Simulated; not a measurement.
# (MgSe)2 ring (Mg₂Se₂): inputs that go wrong

3 inputs were typed for (MgSe)2 ring (Mg₂Se₂). Each is run as it stands; the log then has to tell whether the result can be used.

The runs use an electronic-structure code, Gaussian basis; the settings change from run to run.

### 1 The relaxed structure

An earlier PBE0-D4/def2-SVP relaxation fixed the geometry.

4 atoms, charge 0, spin multiplicity 1.

Atoms are counted from 1 here; the program's logs count them from 0.

Bond lengths: Mg1–Se2 2.459 Å, Mg1–Se4 2.459 Å, Se2–Mg3 2.459 Å, Mg3–Se4 2.459 Å. Angles: Se2–Mg1–Se4 113.0°, Mg1–Se2–Mg3 67.0°, Se2–Mg3–Se4 113.0°, Mg1–Se4–Mg3 67.0°.

### 2 Input 1

File in.yaml:

```yaml
crystal:
  periodic: [false, false, false]
  atoms:
    - {symbol: Mg, position_ang: [0.500052, 0.377508, -1.239736]}
    - {symbol: Se, position_ang: [-1.317813, 1.620240, 0.096563]}
    - {symbol: Mg, position_ang: [-0.448073, -0.466602, 1.215727]}
    - {symbol: Se, position_ang: [1.302174, -1.597517, -0.095934]}
basis:
  gaussian: {orbitals: def2-TZVP, fitting: {mean_field: cc-pVTZ-jkfit}, final_grid: {core_spheres: 5, valence_spheres: 4, degree: 11}}
hamiltonian: {xc: {name: B3LYP5}}
scf: {omitted_lower_state_checks: [starts]}
output: {forces: true}
```

Started as:

```sh
$ dft run in.yaml --threads 4 --pin off --events-out ev --progress --plain --max-ram 3916MiB
```

Standard output:

```text
Functional definition: B3LYP5
  name "B3LYP5"
  cite "Stephens, Devlin, Chabalowski & Frisch, J. Phys. Chem. 98, 11623 (1994) doi:10.1021/j100096a001"
  cite "Becke, Phys. Rev. A 38, 3098 (1988) doi:10.1103/PhysRevA.38.3098"
  cite "Lee, Yang & Parr, Phys. Rev. B 37, 785 (1988) doi:10.1103/PhysRevB.37.785"
  cite "Vosko, Wilk & Nusair, Can. J. Phys. 58, 1200 (1980) doi:10.1139/p80-159"
  parameter a0 = 0.2
  parameter ax = 0.72
  parameter ac = 0.81
  exchange = (1 - a0 - ax)*slater_x + ax*b88_x + a0*exact_x
  correlation = (1 - ac)*vwn5_c + ac*lyp_c
these checks for a lower state are left out or cut short: starts
Error: <dir> the basis set cc-pVTZ-JKFIT has no functions for Mg
```

It took 0.05 s on 4 threads of Arm Neoverse V2, shared host.

What is wrong: Refused before any calculation. The fitting set named has no entry for an element of this molecule. Cure: leave the fitting key out, or name a set that covers all elements and suits the basis. Its coordinates are also moved off the relaxed structure.

### 3 Input 2

File in.yaml:

```yaml
crystal:
  periodic: [false, false, false]
  atoms:
    - {symbol: Mg, position_ang: [0.465605, 0.415098, -1.206293]}
    - {symbol: Se, position_ang: [-1.272276, 1.606062, 0.061603]}
    - {symbol: Mg, position_ang: [-0.466895, -0.416089, 1.205422]}
    - {symbol: Se, position_ang: [1.273576, -1.605070, -0.060721]}
basis:
  gaussian: {orbitals: cc-pVTZ-rifit}
hamiltonian: {xc: {name: HF}}
scf: {omitted_lower_state_checks: [starts]}
output: {forces: true}
```

The command is unchanged.

Standard output:

```text
Functional definition: HF
  name "HF"
  cite "Fock, Z. Phys. 61, 126 (1930) doi:10.1007/BF01340294"
  parent pbe
  exchange = exact_x
  correlation = 0
these checks for a lower state are left out or cut short: starts
2998 factors; their error is unknown
the host lacks memory for fits, so the integrals are decomposed
Error: with its mean field the run needs 4.14 GiB of memory, and 3.82 GiB are given
refused for memory
```

Wall time 2.3 s (4 threads of Arm Neoverse V2, shared host); peak memory 1.3 GiB.

**Diagnosis.** The program refused the input. The set cc-pVTZ-rifit is made for fitting, not for orbitals. The message speaks of memory, but more memory would only let a meaningless calculation run. Cure: name an orbital basis such as cc-pVTZ, and keep the fitting set for the fitting key.

### 4 Input 3

File in.yaml:

```yaml
crystal:
  periodic: [true, true, true]
  atoms:
    - {symbol: Mg, position_ang: [0.533095, 0.635640, -1.231517]}
    - {symbol: Se, position_ang: [-1.330857, 2.074262, -0.015963]}
    - {symbol: Mg, position_ang: [-0.581604, -0.252796, 1.173047]}
    - {symbol: Se, position_ang: [1.223283, -1.488713, -0.022828]}
basis:
  gaussian: {orbitals: def2-SVPD}
hamiltonian: {xc: {name: B3LYP}, dispersion: d3bj}
scf: {omitted_lower_state_checks: [starts]}
output: {forces: true}
```

The command is unchanged.

Standard output:

```text
Error: YAML parse error: error: line 2 column 3: crystal: missing field `lattice` (a structure is typed as `lattice` and `atoms`, a molecule's as `atoms` in Å alone, or read from a run's directory, `checkpoint`)
 --> <input>:2:3
  |
1 | crystal:
2 |   periodic: [true, true, true]
  |   ^ crystal: missing field `lattice` (a structure is typed as `lattice` and `atoms`, a molecule's as `atoms` in Å alone, or read from a run's directory, `checkpoint`)
3 |   atoms:
4 |     - {symbol: Mg, position_ang: [0.533095, 0.635640, -1.231517]}
  |
```

Wall time 0.05 s (4 threads of Arm Neoverse V2, shared host).

**Diagnosis.** The program refused the input. The molecule is marked periodic without a cell. Its coordinates are also moved off the relaxed structure (shortest distance 2.49 Å, against 2.46 Å), and have to be restored too. Cure: set periodic to false, or give a lattice.

### 5 How the tries ended

```csv
input,level,ended,cause,time
1,B3LYP5/def2-TZVP,refused,the fitting set named has no entry for an element of this molecule,0.05 s
2,HF/cc-pVTZ-rifit,refused,"the set cc-pVTZ-rifit is made for fitting, not for orbitals",2.3 s
3,B3LYP/def2-SVPD,refused,the molecule is marked periodic without a cell,0.05 s
```

3 refused. A refusal costs next to no computing time.
